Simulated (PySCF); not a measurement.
**Pyrimidine (C4H4N2): electronic excitations at several levels of theory**

Aim: compute the electronic excitations of Pyrimidine (C4H4N2) (`c1cncnc1`) at several levels, and see how far they spread and what each costs.

Computed with PySCF 2.14.0, with density-fitted response routines of our own, on a single molecule in the gas phase. Atoms are numbered from 0 throughout.

**The experiment to reproduce.**

From Loos, Lipparini, Boggio-Pasqua, Scemama, Jacquemin (2019), arXiv:1912.04173, literature columns, for the gas: excitation to 3B 1(n->pi*) 3.85 eV; excitation to 1B 1(n->pi*, first) 4.18 eV; excitation to 3A 2(n->pi*) 4.18 eV; excitation to 3A 1(pi->pi*) 4.42 eV; excitation to 1A 2(n->pi*, first) 4.69 eV; excitation to 3B 2(pi->pi*) 4.93 eV; excitation to 1B 2(pi->pi*) 5.18 eV; excitation to 1A 2(n->pi*, second) 5.67 eV.

The results are compared with them further down.

## 1. Starting geometry

10 atoms, charge 0, multiplicity 1; geometry from: MMFF94s.

Bonds of the start (Å): C0–C1 1.38, C1–N2 1.35, N2–C3 1.34, C3–N4 1.34, N4–C5 1.35, C5–C0 1.38, C0–H6 1.08, C1–H7 1.09, C3–H8 1.08, C5–H9 1.09.

## 2. Relaxing the molecule at PBE0-D3(BJ)/def2-SVP

Job settings and geometry (Å):

```
{"job": {"xc": "PBE0", "basis": "def2-SVP", "d3": "d3bj", "grid": 1, "kind": "geom"}, "charge": 0, "multiplicity": 1}
C     -1.147060     0.071883     0.000920
C     -0.488400    -1.136091    -0.005540
N      0.852656    -1.252134    -0.006779
C      1.535085    -0.096200    -0.001231
N      1.002317     1.135887     0.005292
C     -0.342735     1.188176     0.006208
H     -2.225506     0.139467     0.001784
H     -1.035383    -2.074335    -0.010047
H      2.617320    -0.164021    -0.002101
H     -0.768295     2.187367     0.011495
```

The run is started by

```
> OMP_NUM_THREADS=1 python probes_run.py task.json out
```

One launch serves the whole session: the jobs run in the order shown.

What it wrote:

```text
step   0  E = -263.82813212  max force = 0.024207
step   1  E = -263.82943184  max force = 0.011827
step   2  E = -263.82741785  max force = 0.022573
step   3  E = -263.82970322  max force = 0.008096
step   4  E = -263.82997222  max force = 0.002680
step   5  E = -263.82998113  max force = 0.003357
step   6  E = -263.83000403  max force = 0.000290
step   7  E = -263.83000396  max force = 0.000079
optimisation converged
```

It took 28 s on 1 thread of Arm Neoverse V1, shared host; peak memory 0.42 GiB.

Step by step: (the energy doesn't fall at every step)

| step | energy from step 0 (eV) | largest force component (eV/Å) |
| --- | --- | --- |
| 0 | 0.0000 | 1.2448 |
| 1 | -0.0354 | 0.6082 |
| 2 | 0.0194 | 1.1608 |
| 3 | -0.0428 | 0.4163 |
| 4 | -0.0501 | 0.1378 |
| 5 | -0.0503 | 0.1726 |
| 6 | -0.0509 | 0.0149 |
| 7 | -0.0509 | 0.0041 |

Distances of close pairs at the start and the end, largest changes first:

| bond | before (Å) | after (Å) | change (Å) |
| --- | --- | --- | --- |
| C0–C5 | 1.376 | 1.393 | +0.017 |
| C0–C1 | 1.376 | 1.393 | +0.017 |
| C1–N2 | 1.346 | 1.330 | -0.016 |
| N4–C5 | 1.346 | 1.330 | -0.016 |
| C3–H8 | 1.084 | 1.097 | +0.012 |
| C3–N4 | 1.342 | 1.330 | -0.012 |
| N2–C3 | 1.342 | 1.330 | -0.012 |
| C0–H6 | 1.081 | 1.091 | +0.011 |

The final coordinates are the input of the step that follows.

| at the end point | value |
| --- | --- |
| point group (found at 0.08 Å tolerance) | C2v |
| rotational constants (GHz, main isotopes) | 6.303, 6.119, 3.105 |
| dipole moment (D) | 2.28 |

## 3. Excited states and response: CAM-B3LYP/def2-SVPD

Job settings and geometry (Å):

```
{"job": {"kind": "uv", "xc": "CAM-B3LYP", "basis": "def2-SVPD", "ip": true}, "charge": 0, "multiplicity": 1}
C     -1.134573     0.077670     0.078576
C     -0.483712    -1.152381     0.023693
N      0.839951    -1.249756    -0.067600
C      1.513768    -0.103602    -0.104685
N      1.002923     1.123499    -0.060105
C     -0.321599     1.207532     0.032127
H     -2.220942     0.151938     0.153483
H     -1.048539    -2.091833     0.053960
H      2.605458    -0.178172    -0.179806
H     -0.752740     2.215106     0.070358
```

Level: TDDFT CAM-B3LYP/def2-SVPD, vertical, gas phase, core orbitals frozen in the response.

What it wrote:

```text
coarse grid: 8952 points
cycle   1  E = -263.9200014971  dE =  1.162e+00  |g| = 4.013e-01  |ddm| = 6.251e+00
cycle   2  E = -263.9221078446  dE = -2.106e-03  |g| = 4.473e-01  |ddm| = 2.385e+00
cycle   3  E = -263.9616036894  dE = -3.950e-02  |g| = 4.353e-02  |ddm| = 1.341e+00
cycle   4  E = -263.9619261040  dE = -3.224e-04  |g| = 2.768e-02  |ddm| = 1.508e-01
cycle   5  E = -263.9621122534  dE = -1.861e-04  |g| = 8.092e-03  |ddm| = 7.229e-02
cycle   6  E = -263.9621301362  dE = -1.788e-05  |g| = 1.776e-03  |ddm| = 1.875e-02
cycle   7  E = -263.9621309622  dE = -8.260e-07  |g| = 8.375e-04  |ddm| = 5.627e-03
final grid: 88304 points
cycle   8  E = -264.0071524233  dE = -2.321e-05  |g| = 2.266e-03  |ddm| = 9.162e-02
cycle   9  E = -264.0071528623  dE = -4.390e-07  |g| = 2.115e-03  |ddm| = 1.641e-02
cycle  10  E = -264.0071538447  dE = -9.824e-07  |g| = 3.266e-04  |ddm| = 4.948e-03
cycle  11  E = -264.0071538662  dE = -2.144e-08  |g| = 1.957e-04  |ddm| = 1.526e-03
cycle  12  E = -264.0071538751  dE = -8.882e-09  |g| = 3.260e-05  |ddm| = 4.473e-04
cycle  13  E = -264.0071538753  dE = -2.414e-10  |g| = 1.169e-05  |ddm| = 8.601e-05
converged SCF energy = -264.0071538753

Static polarisability (au): isotropic 55.924, principal 35.089 64.481 68.200

Singlet excitations
state   eV       nm        f      main configurations
  1   4.5448    272.8   0.00551   H->L 0.99
  2   4.8766    254.2   0.00000   H->L+1 0.99
  3   5.8814    210.8   0.04440   H-1->L 0.75, H-3->L+1 0.24
  4   5.9431    208.6   0.00001   H-2->L 0.97
  5   6.2098    199.7   0.00572   H-2->L+1 0.99
  6   6.7496    183.7   0.05006   H-1->L+1 0.76, H-3->L 0.22
  7   7.4505    166.4   0.00024   H->L+2 0.86, H->L+4 0.08
  8   7.7208    160.6   0.43527   H-3->L 0.73, H-1->L+1 0.21
  9   7.9096    156.8   0.47825   H-3->L+1 0.71, H-1->L 0.22
 10   7.9964    155.1   0.01937   H-1->L+2 0.98

Triplet excitations (Tamm-Dancoff, eV): 4.0119 4.4893 4.5447 4.7945
Vertical ionisation energy (delta-SCF) = 9.8775 eV
Vertical electron affinity (delta-SCF) = -0.5735 eV
```

It took 56 s on 1 thread of Arm Neoverse V1, shared host; peak memory 0.69 GiB.

Frontier orbitals and where they lie:

| orbital | eV | atoms |
| --- | --- | --- |
| HOMO−3 | -10.62 | N4 26 %, N2 26 %, C1 16 % |
| HOMO−2 | -10.23 | N2 30 %, N4 30 %, C3 14 % |
| HOMO−1 | -9.69 | C0 31 %, C3 17 %, C5 14 % |
| HOMO | -8.94 | N4 34 %, N2 34 %, C5 7 % |
| LUMO | -0.25 | C5 22 %, C1 22 %, N2 18 % |
| LUMO+1 | 0.09 | C3 25 %, C0 21 %, N4 12 % |
| LUMO+2 | 1.39 | C0 22 %, C5 17 %, C1 17 % |

With each of the 10 states as a Gaussian band of 0.4 eV half-width at 1/e, the curve within the window shown has maxima at 209 nm (ε 1,900), 183 nm (ε 2,100), 158 nm (ε 36,000) L/(mol cm). Beyond the last state computed it falls off for lack of states. The curve at chosen wavelengths:

nm, ε (L/mol/cm) and a bar:
```
      149      10271 #########
      156      33672 ##############################
      162      29133 ##########################
      169       8848 ########
      175       2537 ##
      182       2130 ##
      188       1881 ##
      195       1404 #
      201       1576 #
      208       1936 ##
      215       1695 #
      221       1115 #
      228        502 
      234        208 
      241         81 
      247         73 
      254        117 
      261        175 
      267        212 
      274        222 
      280        203 
      287        160 
      293        118 
      300         75 
      306         47 
      313         25
```

Further results of this job:

| property | computed |
| --- | --- |
| dipole moment (D) | 2.40 |
| polarisability (Å³) | 8.29 |
| HOMO–LUMO gap (eV) | 8.69 |
| −ε(HOMO) (eV) | 8.94 |

Measured excitation energies, for comparison:

| state | eV | kind |
| --- | --- | --- |
| 3B_1(n->pi*) | 3.85 | band maximum or as reported |
| 1B_1(n->pi*, first) | 4.18 | band maximum or as reported |
| 3A_2(n->pi*) | 4.18 | band maximum or as reported |
| 3A_1(pi->pi*) | 4.42 | band maximum or as reported |
| 1A_2(n->pi*, first) | 4.69 | band maximum or as reported |
| 3B_2(pi->pi*) | 4.93 | band maximum or as reported |
| 1B_2(pi->pi*) | 5.18 | band maximum or as reported |
| 1A_2(n->pi*, second) | 5.67 | band maximum or as reported |

Sources: gas; Loos, Lipparini, Boggio-Pasqua, Scemama, Jacquemin (2019), arXiv:1912.04173, literature columns.

## 4. TDDFT and polarisability: wB97X-D/def2-SVPD

Same as in step 3 but for these lines:

```diff
@@ -1,2 +1,2 @@
-{"job": {"kind": "uv", "xc": "CAM-B3LYP", "basis": "def2-SVPD", "ip": true}, "charge": 0, "multiplicity": 1}
+{"job": {"kind": "uv", "xc": "wB97X-D", "basis": "def2-SVPD", "ip": true}, "charge": 0, "multiplicity": 1}
 C     -1.134573     0.077670     0.078576
```

Level: TDDFT wB97X-D/def2-SVPD, vertical, gas phase, core orbitals frozen in the response.

What it wrote:

```text
coarse grid: 8952 points
cycle   1  E = -263.9642406855  dE =  1.203e+00  |g| = 4.129e-01  |ddm| = 5.824e+00
cycle   2  E = -263.9764783183  dE = -1.224e-02  |g| = 4.144e-01  |ddm| = 1.962e+00
cycle   3  E = -264.0099402988  dE = -3.346e-02  |g| = 3.935e-02  |ddm| = 1.153e+00
cycle   4  E = -264.0103074995  dE = -3.672e-04  |g| = 2.486e-02  |ddm| = 1.467e-01
cycle   5  E = -264.0104657917  dE = -1.583e-04  |g| = 7.311e-03  |ddm| = 6.847e-02
cycle   6  E = -264.0104819333  dE = -1.614e-05  |g| = 1.841e-03  |ddm| = 2.118e-02
cycle   7  E = -264.0104831823  dE = -1.249e-06  |g| = 8.607e-04  |ddm| = 7.728e-03
final grid: 88304 points
cycle   8  E = -264.0461943759  dE = -6.614e-05  |g| = 5.279e-03  |ddm| = 1.702e-01
cycle   9  E = -264.0461943897  dE = -1.387e-08  |g| = 5.623e-03  |ddm| = 1.827e-02
cycle  10  E = -264.0462010957  dE = -6.706e-06  |g| = 5.353e-04  |ddm| = 1.540e-02
cycle  11  E = -264.0462011832  dE = -8.746e-08  |g| = 3.274e-04  |ddm| = 2.957e-03
cycle  12  E = -264.0462012119  dE = -2.870e-08  |g| = 5.636e-05  |ddm| = 1.147e-03
cycle  13  E = -264.0462012133  dE = -1.364e-09  |g| = 3.791e-05  |ddm| = 2.817e-04
cycle  14  E = -264.0462012137  dE = -4.418e-10  |g| = 1.249e-05  |ddm| = 1.491e-04
converged SCF energy = -264.0462012137

Static polarisability (au): isotropic 56.158, principal 35.654 64.637 68.183

Singlet excitations
state   eV       nm        f      main configurations
  1   4.5147    274.6   0.00529   H->L 0.99
  2   4.8410    256.1   0.00000   H->L+1 0.99
  3   5.8916    210.4   0.04492   H-1->L 0.75, H-3->L+1 0.24
  4   5.9365    208.9   0.00002   H-2->L 0.97
  5   6.2035    199.9   0.00574   H-2->L+1 0.99
  6   6.7732    183.1   0.05153   H-1->L+1 0.76, H-3->L 0.22
  7   7.7022    161.0   0.00322   H->L+2 0.82, H->L+4 0.09
  8   7.7435    160.1   0.43786   H-3->L 0.74, H-1->L+1 0.21
  9   7.9398    156.2   0.47664   H-3->L+1 0.70, H-1->L 0.21
 10   8.2764    149.8   0.02483   H-1->L+2 0.97

Triplet excitations (Tamm-Dancoff, eV): 4.0249 4.5487 4.6005 4.8473
Vertical ionisation energy (delta-SCF) = 9.8004 eV
```

It took 41 s on 1 thread of Arm Neoverse V1, shared host; peak memory 0.68 GiB.

Key values: HOMO -9.41 eV, LUMO 0.41 eV; lowest singlet 4.51 eV.

## 5. Ultraviolet spectrum: LC-wPBE/def2-SVPD

Same as in step 4 but for these lines:

```diff
@@ -1,2 +1,2 @@
-{"job": {"kind": "uv", "xc": "wB97X-D", "basis": "def2-SVPD", "ip": true}, "charge": 0, "multiplicity": 1}
+{"job": {"kind": "uv", "xc": "LC-wPBE", "basis": "def2-SVPD", "ip": true}, "charge": 0, "multiplicity": 1}
 C     -1.134573     0.077670     0.078576
```

With the program's defaults for keys left out, this is: TDDFT LC-wPBE/def2-SVPD, vertical, gas phase, core orbitals frozen in the response.

What it wrote:

```text
coarse grid: 8952 points
cycle   1  E = -263.8592412157  dE =  1.328e+00  |g| = 4.605e-01  |ddm| = 6.161e+00
cycle   2  E = -263.8845286861  dE = -2.529e-02  |g| = 4.076e-01  |ddm| = 2.256e+00
cycle   3  E = -263.9160773340  dE = -3.155e-02  |g| = 4.556e-02  |ddm| = 1.326e+00
cycle   4  E = -263.9166848645  dE = -6.075e-04  |g| = 2.394e-02  |ddm| = 2.120e-01
cycle   5  E = -263.9168379775  dE = -1.531e-04  |g| = 7.310e-03  |ddm| = 8.024e-02
cycle   6  E = -263.9168555849  dE = -1.761e-05  |g| = 2.214e-03  |ddm| = 2.807e-02
cycle   7  E = -263.9168578866  dE = -2.302e-06  |g| = 9.877e-04  |ddm| = 1.192e-02
final grid: 88304 points
cycle   8  E = -263.9554247451  dE = -1.859e-05  |g| = 3.390e-03  |ddm| = 6.732e-02
cycle   9  E = -263.9554260280  dE = -1.283e-06  |g| = 2.960e-03  |ddm| = 2.239e-02
cycle  10  E = -263.9554277124  dE = -1.684e-06  |g| = 3.549e-04  |ddm| = 7.886e-03
cycle  11  E = -263.9554277441  dE = -3.165e-08  |g| = 1.594e-04  |ddm| = 1.772e-03
cycle  12  E = -263.9554277509  dE = -6.867e-09  |g| = 3.123e-05  |ddm| = 5.616e-04
cycle  13  E = -263.9554277512  dE = -2.881e-10  |g| = 1.260e-05  |ddm| = 1.534e-04
converged SCF energy = -263.9554277512

Static polarisability (au): isotropic 54.864, principal 34.652 63.319 66.620

Singlet excitations
state   eV       nm        f      main configurations
  1   4.6850    264.6   0.00590   H->L 0.98
  2   5.0093    247.5   0.00000   H->L+1 0.98
  3   5.9018    210.1   0.04600   H-1->L 0.76, H-3->L+1 0.23
  4   6.1514    201.6   0.00000   H-2->L 0.94
  5   6.3640    194.8   0.00657   H-2->L+1 0.97
  6   6.9069    179.5   0.05861   H-1->L+1 0.78, H-3->L 0.20
  7   7.8685    157.6   0.44436   H-3->L 0.75, H-1->L+1 0.20
  8   8.0336    154.3   0.40128   H-3->L+1 0.67, H-1->L 0.20
  9   8.1668    151.8   0.08476   H->L+2 0.68, H->L+4 0.14
 10   8.6506    143.3   0.02420   H-1->L+2 0.95

Triplet excitations (Tamm-Dancoff, eV): 4.1099 4.3861 4.6580 4.7954
Vertical ionisation energy (delta-SCF) = 10.0898 eV
```

Run time: 63 s. Hardware: 1 thread of Arm Neoverse V1, shared host; peak memory 0.6 GiB.

This run: HOMO -10.27 eV, LUMO 0.83 eV; lowest singlet 4.68 eV.

(Part 1 of 2 ends here.)
